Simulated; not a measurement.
# NH₃ (triplet): one geometry, many settings at distance H1–H2 along a hydrogen transfer = 1.036 Å

Aim: run NH₃ (triplet) at one geometry under a spread of methods and options, and see what each costs and gives.

The runs use an electronic-structure code, Gaussian basis; the settings change from run to run.

7 further runs of the same task are left out: 7 that didn't finish.

**1. What is computed**

The geometry derives from fragments relaxed apart (PBE0/def2-TZVP) and kept rigid, so it is no stationary point. A hydrogen atom is moved between rigid fragments.

4 atoms, charge 0, spin multiplicity 3.

Atoms are counted from 1 here; the program's logs count them from 0.

Bond lengths: H2–N3 1.259 Å, N3–H4 1.040 Å. Angles: H2–N3–H4 105.0°.

**2. BCCD on ROHF/6-31G**

Contents of in.yaml:

```yaml
crystal:
  periodic: [false, false, false]
  atoms:
    - {symbol: H, position_ang: [-2.100584, 0.059434, 0.000000]}
    - {symbol: H, position_ang: [-1.064584, 0.059434, 0.000000]}
    - {symbol: N, position_ang: [0.194416, 0.059434, 0.000000]}
    - {symbol: H, position_ang: [0.463497, -0.944792, 0.000000]}
basis:
  gaussian: {orbitals: 6-31G, fitting: {mean_field: def2-universal-jkfit}}
magnetization: {spin_polarized: false, initial_magnetization: 2}
correlation: {method: bccd, electrons: all}
accuracy: high
output: {forces: true}
```

Command:

```bash
> dft run in.yaml --threads 1 --pin off --events-out ev --progress --plain --max-ram 2393MiB
```

Log:

```text
Functional definition: HF
  name "HF"
  cite "Fock, Z. Phys. 61, 126 (1930) doi:10.1007/BF01340294"
  parent pbe
  exchange = exact_x
  correlation = 0
131 factors; integrals over basis functions are off by at most 8.3e-2 eV
mean field evaluation 1: about -1523.1675 eV, gradient 1.1e1 eV
mean field evaluation 2: about -1523.5413 eV, gradient 3.7e0 eV
mean field evaluation 4: about -1523.6011 eV, gradient 2.7e-1 eV
mean field evaluation 8: about -1523.6123 eV, gradient 6.3e-3 eV
mean field evaluation 16: about -1523.6059 eV, gradient 2.1e-1 eV
mean field evaluation 32: about -1523.3206 eV, gradient 2.9e0 eV
mean field evaluation 64: about -1521.0923 eV, gradient 7.2e0 eV
mean field -1523.61234017 eV, -55.9917207596 hartree, gradient 5.1e-9 eV, S^2 2.000000; 4 other end points of the search recorded, 0 dependent functions left out
determinant -1523.61234017 eV, -55.9917207596 hartree, with singles and doubles -1527.05322010 eV, -56.1181707648 hartree
determinant -1521.02517853 eV, -55.8966443229 hartree, with singles and doubles -1524.30371524 eV, -56.0171283248 hartree
reference -1523.61234017 eV, -55.9917207596 hartree; 6, 4 occupied and 9, 11 virtual orbitals, 131 factors
second order -2.62093046 eV of doubles, -0.22587376 eV of singles
cycle   1  -3.44953907 eV  change   -8.7e-3 eV  update   9.2e-3
cycle   2  -3.44759620 eV  change    1.9e-3 eV  update   4.6e-3
cycle   3  -3.44342146 eV  change    4.2e-3 eV  update   2.8e-3
cycle   4  -3.44189927 eV  change    1.5e-3 eV  update   1.4e-3
cycle   5  -3.44185921 eV  change    4.0e-5 eV  update   5.9e-4
cycle   6  -3.44214699 eV  change   -2.9e-4 eV  update   2.6e-4
cycle   7  -3.44227961 eV  change   -1.3e-4 eV  update   6.9e-5
cycle   8  -3.44229299 eV  change   -1.3e-5 eV  update   2.1e-5
cycle   9  -3.44229015 eV  change    2.8e-6 eV  update   9.4e-6
cycle  10  -3.44228712 eV  change    3.0e-6 eV  update   3.0e-6
cycle  11  -3.44228703 eV  change    9.0e-8 eV  update   8.9e-7
cycle  12  -3.44228699 eV  change    3.3e-8 eV  update   3.1e-7
cycle  13  -3.44228705 eV  change   -5.5e-8 eV  update   1.3e-7
cycle  14  -3.44228711 eV  change   -6.3e-8 eV  update   6.3e-8
cycle  15  -3.44228711 eV  change  -9.7e-10 eV  update   3.5e-8
cycle  16  -3.44228712 eV  change   -9.8e-9 eV  update   2.5e-8
cycle  17  -3.44228721 eV  change   -9.0e-8 eV  update   3.9e-8
cycle  18  -3.44228724 eV  change   -2.6e-8 eV  update   1.6e-8
cycle  19  -3.44228724 eV  change   -6.9e-9 eV  update   5.8e-9
cycle  20  -3.44228724 eV  change   3.0e-10 eV  update   2.5e-9
cycle  21  -3.44228724 eV  change   4.8e-10 eV  update   1.2e-9
the calculation of the forces begins
Total energy: -1527.05462741 eV, -56.1182224825 hartree
Atom 0 at    -2.100584     0.059434     0.000000 Å, force     0.689825    -0.148945     0.000000 eV/Å
Atom 1 at    -1.064584     0.059434     0.000000 Å, force    -0.741694     0.131188    -0.000000 eV/Å
Atom 2 at     0.194416     0.059434     0.000000 Å, force     0.087971     0.539561    -0.000000 eV/Å
Atom 3 at     0.463497    -0.944792     0.000000 Å, force    -0.036102    -0.521804     0.000000 eV/Å
Dipole moment:    -0.023169    -0.376008    -0.000000 e Å
```

Run time: 0.51 s. Hardware: 1 thread of Arm Neoverse V1, shared host.

From the report: correlation -3.4423 eV; largest double amplitude 0.08.

**3. NEVPT2(8,7)/6-31G**

in.yaml, as its differences from that of step 2:

```diff
@@ -8,6 +8,4 @@
 basis:
-  gaussian: {orbitals: 6-31G, fitting: {mean_field: def2-universal-jkfit}}
+  gaussian: {orbitals: 6-31G}
 magnetization: {spin_polarized: false, initial_magnetization: 2}
-correlation: {method: bccd, electrons: all}
-accuracy: high
-output: {forces: true}
+correlation: {method: sc_nevpt2, electrons: valence, active_space: {window: {electrons: 8, orbitals: 7}, states: [{multiplicity: 3, weights: [1, 1]}, {multiplicity: 5, weights: [1]}]}}
```

Same command.

Log:

```text
Functional definition: HF
  name "HF"
  cite "Fock, Z. Phys. 61, 126 (1930) doi:10.1007/BF01340294"
  parent pbe
  exchange = exact_x
  correlation = 0
337 factors; integrals over basis functions are off by at most 2.3e-8 eV
mean field evaluation 1: about -1523.1679 eV, gradient 1.1e1 eV
mean field evaluation 2: about -1523.1676 eV, gradient 1.1e1 eV
mean field evaluation 4: about -1523.5862 eV, gradient 2.1e0 eV
mean field evaluation 8: about -1523.6120 eV, gradient 1.5e-1 eV
mean field evaluation 16: about -1520.8344 eV, gradient 1.3e1 eV
mean field -1523.61270605 eV, -55.9917342056 hartree, gradient 1.8e-6 eV, S^2 2.000000; 2 other end points of the search recorded, 0 dependent functions left out
reference -1523.61270605 eV, -55.9917342056 hartree; 6, 4 occupied and 9, 11 virtual orbitals, 337 factors
state -1525.14001656 eV, -56.0478618317 hartree
state -1522.23863494 eV, -55.9412380236 hartree
state -1525.14001656 eV, -56.0478618317 hartree; corrected -1526.69080698 eV, -56.1048523282 hartree
state -1522.23863494 eV, -55.9412380236 hartree; corrected -1523.93950511 eV, -56.0037438494 hartree
state -1516.58886322 eV, -55.7336127426 hartree
state -1516.58886322 eV, -55.7336127426 hartree; corrected -1517.96426570 eV, -55.7841578515 hartree
Total energy: -1522.86485926 eV, -55.9642513430 hartree
```

Run time: 0.78 s. Hardware: 1 thread of Arm Neoverse V1, shared host.

From the report: 600 determinants; active occupations (of the averaged states) 1.99, 1.95, 1.33, 1.33, 1.00, 0.35, 0.05.

**4. MRCISD+Q(relaxed)(6,6)/6-31G**

in.yaml, as its differences from that of step 3:

```diff
@@ -10,2 +10,2 @@
 magnetization: {spin_polarized: false, initial_magnetization: 2}
-correlation: {method: sc_nevpt2, electrons: valence, active_space: {window: {electrons: 8, orbitals: 7}, states: [{multiplicity: 3, weights: [1, 1]}, {multiplicity: 5, weights: [1]}]}}
+correlation: {method: fic_mrcisd_q_relaxed, electrons: valence, active_space: {window: {electrons: 6, orbitals: 6}}}
```

Launched as before.

Log:

```text
Functional definition: HF
  name "HF"
  cite "Fock, Z. Phys. 61, 126 (1930) doi:10.1007/BF01340294"
  parent pbe
  exchange = exact_x
  correlation = 0
228 factors; integrals over basis functions are off by at most 6.1e-4 eV
mean field evaluation 1: about -1523.1679 eV, gradient 1.1e1 eV
mean field evaluation 2: about -1523.1676 eV, gradient 1.1e1 eV
mean field evaluation 4: about -1523.5862 eV, gradient 2.1e0 eV
mean field evaluation 8: about -1523.6120 eV, gradient 1.5e-1 eV
mean field evaluation 16: about -1520.8526 eV, gradient 1.3e1 eV
mean field -1523.61268424 eV, -55.9917334041 hartree, gradient 1.8e-6 eV, S^2 2.000000; 2 other end points of the search recorded, 0 dependent functions left out
reference -1523.61268424 eV, -55.9917334041 hartree; 6, 4 occupied and 9, 11 virtual orbitals, 228 factors
state -1525.38235413 eV, -56.0567675731 hartree
contracted CI cycle   1: correlation 0.00000000 eV, 0.0000000000 hartree, residual 1.06e1 eV
contracted CI cycle   2: correlation -1.55784857 eV, -0.0572498789 hartree, residual 2.38e0 eV
contracted CI cycle   3: correlation -1.63673727 eV, -0.0601489852 hartree, residual 1.03e0 eV
contracted CI cycle   4: correlation -1.65410774 eV, -0.0607873382 hartree, residual 4.09e-1 eV
contracted CI cycle   5: correlation -1.65742101 eV, -0.0609090986 hartree, residual 2.05e-1 eV
contracted CI cycle   6: correlation -1.65831168 eV, -0.0609418303 hartree, residual 1.10e-1 eV
contracted CI cycle   7: correlation -1.65856603 eV, -0.0609511774 hartree, residual 5.92e-2 eV
contracted CI cycle   8: correlation -1.65866098 eV, -0.0609546667 hartree, residual 3.66e-2 eV
contracted CI cycle   9: correlation -1.65869565 eV, -0.0609559410 hartree, residual 2.05e-2 eV
contracted CI cycle  10: correlation -1.65870353 eV, -0.0609562305 hartree, residual 9.64e-3 eV
contracted CI cycle  11: correlation -1.65870506 eV, -0.0609562865 hartree, residual 4.10e-3 eV
contracted CI cycle  12: correlation -1.65870536 eV, -0.0609562975 hartree, residual 1.95e-3 eV
contracted CI cycle  13: correlation -1.65870543 eV, -0.0609563002 hartree, residual 1.02e-3 eV
state -1525.38235413 eV, -56.0567675731 hartree; corrected -1527.08776000 eV, -56.1194400827 hartree
Total energy: -1527.08776000 eV, -56.1194400827 hartree
```

Wall time 0.75 s (1 thread of Arm Neoverse V1, shared host).

From the report: 200 determinants; active occupations 1.97, 1.95, 1.00, 1.00, 0.05, 0.03.

**5. CCSD(T)/def2-SVP**

Contents of in.yaml:

```yaml
crystal:
  periodic: [false, false, false]
  atoms:
    - {symbol: H, position_ang: [-2.100584, 0.059434, 0.000000]}
    - {symbol: H, position_ang: [-1.064584, 0.059434, 0.000000]}
    - {symbol: N, position_ang: [0.194416, 0.059434, 0.000000]}
    - {symbol: H, position_ang: [0.463497, -0.944792, 0.000000]}
basis:
  gaussian: {orbitals: def2-SVP}
magnetization: {spin_polarized: true, initial_magnetization: 2}
hamiltonian: {xc: {name: PBE0}}
correlation: {method: ccsd_t, electrons: all}
scf: {lower_state_search: full}
```

Same command.

Log:

```text
Functional definition: PBE0
  name "PBE0"
  cite "Adamo & Barone, J. Chem. Phys. 110, 6158 (1999) doi:10.1063/1.478522"
  cite "Perdew, Burke & Ernzerhof, Phys. Rev. Lett. 77, 3865 (1996) doi:10.1103/PhysRevLett.77.3865"
  parent pbe
  parameter a = 0.25
  parameter kappa = 0.804
  parameter beta = 0.06672455060314922
  exchange = (1 - a)*pbe_x(kappa = kappa, mu = beta*pi^2/3) + a*exact_x
  correlation = pbe_c(beta = beta)
301 factors; integrals over basis functions are off by at most 1.1e-3 eV
mean field evaluation 1: about -1529.6380 eV, gradient 1.6e1 eV
mean field evaluation 2: about -1529.6366 eV, gradient 1.6e1 eV
mean field evaluation 4: about -1530.8210 eV, gradient 1.4e0 eV
mean field evaluation 8: about -1530.8389 eV, gradient 3.7e-2 eV
mean field evaluation 16: about -1530.8389 eV, gradient 5.6e-6 eV
mean field evaluation 32: about -1530.8389 eV, gradient 5.9e-3 eV
mean field evaluation 64: about -1530.8388 eV, gradient 2.8e-1 eV
mean field evaluation 96: about -1530.5143 eV, gradient 5.5e0 eV
mean field -1530.83889854 eV, -56.2572918816 hartree, gradient 5.6e-6 eV, S^2 2.017180; 5 other end points of the search recorded, 0 dependent functions left out
reference -1523.34116922 eV, -55.9817554111 hartree; 6, 4 occupied and 23, 25 virtual orbitals, 301 factors
second order -4.35558133 eV of doubles, -0.13777123 eV of singles
cycle   1  -4.81808994 eV  change   -3.2e-1 eV  update   4.5e-2
cycle   2  -4.96998324 eV  change   -1.5e-1 eV  update   1.8e-2
cycle   3  -5.00189003 eV  change   -3.2e-2 eV  update   7.7e-3
cycle   4  -5.00353932 eV  change   -1.6e-3 eV  update   3.0e-3
cycle   5  -5.00351682 eV  change    2.3e-5 eV  update   9.3e-4
cycle   6  -5.00369688 eV  change   -1.8e-4 eV  update   3.9e-4
cycle   7  -5.00372305 eV  change   -2.6e-5 eV  update   1.8e-4
cycle   8  -5.00372974 eV  change   -6.7e-6 eV  update   8.1e-5
cycle   9  -5.00372886 eV  change    8.7e-7 eV  update   3.4e-5
cycle  10  -5.00373158 eV  change   -2.7e-6 eV  update   1.8e-5
cycle  11  -5.00372883 eV  change    2.7e-6 eV  update   8.2e-6
perturbative correction -0.10692799 eV, -0.0039295311 hartree
Total energy: -1528.45182604 eV, -56.1695685850 hartree
```

Wall time 1.8 s (1 thread of Arm Neoverse V1, shared host).

From the report: ⟨S²⟩ of the determinant 2.017 (pure triplet: 2.00); correlation -5.1107 eV; T1 0.008; largest double amplitude 0.06. The orbitals are Kohn-Sham ones, so correlation energy and T1 don't compare with those on Hartree-Fock orbitals.

**6. All runs side by side**

```
                                     level  correlated  functions  energy (eV)    time
                        BCCD on ROHF/6-31G         all         15   -1527.0546  0.51 s
NEVPT2(8,7)/6-31G (mean of several states)     valence         15   -1522.8649  0.78 s
              MRCISD+Q(relaxed)(6,6)/6-31G     valence         15   -1527.0878  0.75 s
       CCSD(T)/def2-SVP (on PBE0 orbitals)         all         29   -1528.4518   1.8 s
```

**7. Summary of results**

| quantity | value |
| --- | --- |
| runs | 4 |
| quickest | BCCD on ROHF/6-31G, 0.51 s |
| slowest | CCSD(T)/def2-SVP (on PBE0 orbitals), 1.8 s |

What this shows: Total energies in different bases, with other cores or another treatment of relativity can't be set against each other. CCSD(T)/def2-SVP (on PBE0 orbitals) took 3 times as long as BCCD on ROHF/6-31G; the jobs differ in more than the method.
